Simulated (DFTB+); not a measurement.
DFTB+ input (SCC-DFTB): The folder sk holds the Slater-Koster set scc that CP2K ships.

```
Geometry = xyzFormat {
8

C      1.27969120     0.01799503     0.11674447
C     -0.04641183     0.35484800    -0.12605693
H      1.56535525    -0.96544945     0.48118818
H      2.07649718     0.73303796    -0.05175505
H     -0.18059473     1.38076163    -0.49050458
C     -1.23602420    -0.35185707     0.00185736
H     -1.25850655    -1.38060421     0.35222871
H     -2.18628219     0.10633833    -0.24642669
}
Hamiltonian = DFTB {
  SCC = Yes
  SCCTolerance = 1e-8
  MaxSCCIterations = 300
  Charge = -1
  SlaterKosterFiles = Type2FileNames {
    Prefix = "sk/"
    Separator = ""
    Suffix = ".spl"
    LowerCaseTypeName = Yes
  }
  MaxAngularMomentum {
    C = "p"
    H = "s"
  }
  Filling = Fermi { Temperature [K] = 0 }
}
ParserOptions { ParserVersion = 14 }
```

Output:

```
|===============================================================================
|
|  DFTB+ development version
|
|  Copyright (C) 2006 - 2025  DFTB+ developers group
|
|===============================================================================
|
|  When publishing results obtained with DFTB+, please cite the following
|  reference:
|
|    Recent Developments in DFTB+, a Software Package for Efficient Atomistic
|    Quantum Mechanical Simulations, J. Phys. Chem. A 129, 5373−5390 (2025).
|    [https://doi.org/10.1021/acs.jpca.5c01146]
|
|  You should also cite additional publications crediting the parametrization
|  data you use. Please consult the documentation of the SK-files for the
|  references.
|
|===============================================================================

Reading input file 'dftb_in.hsd'
Parser version: 14

--------------------------------------------------------------------------------
Reading SK-files:
./sk/cc.spl
./sk/ch.spl
./sk/hh.spl
Done.

Processed input in HSD format written to 'dftb_pin.hsd'

Starting initialization...
--------------------------------------------------------------------------------
WARNING!
-> Dipole printed for a charged system : origin dependent quantity
Mode:                        Static calculation
Self consistent charges:     Yes
SCC-tolerance:                 0.100000E-07
Max. scc iterations:                    300
Shell resolved Hubbard:      No
Spin polarisation:           No
Nr. of up electrons:             9.000000
Nr. of down electrons:           9.000000
Periodic boundaries:         No
Electronic solver:           Relatively robust
Mixer:                       Broyden mixer
Mixing parameter:                  0.200000
Nr. of chrg. vec. in memory:            300
Max. SCC-cycles:                        300
Electronic temperature:              0.100000E-07 H      0.272114E-06 eV
Initial charges:             Set automatically (system chrg:  -0.100E+01)
Included shells:             C:  s, p
                             H:  s
Extra options:
                             Mulliken analysis

--------------------------------------------------------------------------------

***  Geometry step: 0

 iSCC Total electronic   Diff electronic      SCC error
    1   -0.71022216E+01    0.00000000E+00    0.42118995E+00
    2   -0.71049410E+01   -0.71022216E+01    0.29601634E+00
    3   -0.71070692E+01   -0.27193812E-02    0.22117852E-01
    4   -0.71071367E+01   -0.21281951E-02    0.31820316E-02
    5   -0.71071372E+01   -0.67513792E-04    0.22854662E-02
    6   -0.71071374E+01   -0.48968117E-06    0.91982238E-04
    7   -0.71071374E+01   -0.19421673E-06    0.27651219E-04
    8   -0.71071374E+01   -0.71945827E-09    0.14575568E-07
>> Charges saved for restart in charges.bin
    9   -0.71071374E+01   -0.79442231E-10    0.21983926E-09

Total Energy:                       -6.9638935759 H         -189.4972 eV
Extrapolated to 0K:                 -6.9638935759 H         -189.4972 eV
Total Mermin free energy:           -6.9638935759 H         -189.4972 eV
Force related energy:               -6.9638935759 H         -189.4972 eV

 Fermi distribution function

Calculation with static geometry

********************************************************************************
 iSCC Total electronic   Diff electronic      SCC error
    9   -0.71071374E+01   -0.79442231E-10    0.21983926E-09
********************************************************************************

 Total charge:    -1.00000000

 Atomic gross charges (e)
 Atom           Charge
    1      -0.52876042
    2       0.03006125
    3       0.02109299
    4       0.00652363
    5      -0.02777364
    6      -0.52876043
    7       0.02109299
    8       0.00652363

Nr. of electrons (up):     18.00000000
Atom populations (up)
 Atom       Population
    1       4.52876042
    2       3.96993875
    3       0.97890701
    4       0.99347637
    5       1.02777364
    6       4.52876043
    7       0.97890701
    8       0.99347637

l-shell populations (up)
 Atom Sh.   l       Population
    1   1   0       1.22907714
    1   2   1       3.29968328
    2   1   0       1.18168957
    2   2   1       2.78824918
    3   1   0       0.97890701
    4   1   0       0.99347637
    5   1   0       1.02777364
    6   1   0       1.22907714
    6   2   1       3.29968328
    7   1   0       0.97890701
    8   1   0       0.99347637

Orbital populations (up)
 Atom Sh.   l   m       Population  Label
    1   1   0   0       1.22907714  s
    1   2   1  -1       0.95363210  p_y
    1   2   1   0       1.43671487  p_z
    1   2   1   1       0.90933631  p_x
    2   1   0   0       1.18168957  s
    2   2   1  -1       0.90527334  p_y
    2   2   1   0       0.97884361  p_z
    2   2   1   1       0.90413223  p_x
    3   1   0   0       0.97890701  s
    4   1   0   0       0.99347637  s
    5   1   0   0       1.02777364  s
    6   1   0   0       1.22907714  s
    6   2   1  -1       0.95919934  p_y
    6   2   1   0       1.43610054  p_z
    6   2   1   1       0.90438340  p_x
    7   1   0   0       0.97890701  s
    8   1   0   0       0.99347637  s

Fermi level:                         0.2049888449 H            5.5780 eV
Band energy:                        -1.9645654339 H          -53.4585 eV
TS:                                  0.0000000000 H            0.0000 eV
Band free energy (E-TS):            -1.9645654339 H          -53.4585 eV
Extrapolated E(0K):                 -1.9645654339 H          -53.4585 eV
Input / Output electrons (q):     18.0000000000     18.0000000000

Energy H0:                          -7.2628696334 H         -197.6327 eV
Energy SCC:                          0.1557322088 H            4.2377 eV
Total Electronic energy:            -7.1071374246 H         -193.3950 eV
Repulsive energy:                    0.1432438487 H            3.8979 eV
Total energy:                       -6.9638935759 H         -189.4972 eV
Extrapolated to 0:                  -6.9638935759 H         -189.4972 eV
Total Mermin free energy:           -6.9638935759 H         -189.4972 eV
Force related energy:               -6.9638935759 H         -189.4972 eV

Non-constrained calculation

SCC converged

Warning: dipole moment is not defined absolutely!
Dipole moment:   -0.02591313    0.19812252   -0.07038144 au
Dipole moment:   -0.06586461    0.50357725   -0.17889180 Debye
```

The dipole moment of an ion depends on the origin.
